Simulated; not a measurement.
Rock-salt SrSe, treated with LC-ωPBE (plane waves, PAW).

Run with plane-wave cutoff 460 eV, 8×8×8 k mesh, Fermi–Dirac smearing 0.01 eV, scalar-relativistic PAW data made under PBE.

Computed at the level's own relaxed cell.

Q: What does this level give for the band gap, smallest direct gap on the k points sampled, bulk modulus B0, volume per atom and Γ–Γ gap?

A: 
band gap: 7.69 eV (on the SCF k mesh)
smallest direct gap on the k points sampled: 8.54 eV
bulk modulus B0: 46.8 GPa
volume per atom: 30.44 Å³/atom
Γ–Γ gap: 8.55 eV

Measured, for comparison: equilibrium volume per atom 30.28 Å³/atom (room temperature, not corrected to a static lattice; as tabulated in Lucero et al. (2012), arXiv:1111.4515). Computed (rounded) less measured: equilibrium volume per atom +0.5 %.

Spin–orbit coupling is not included.

The program is an electronic-structure code.
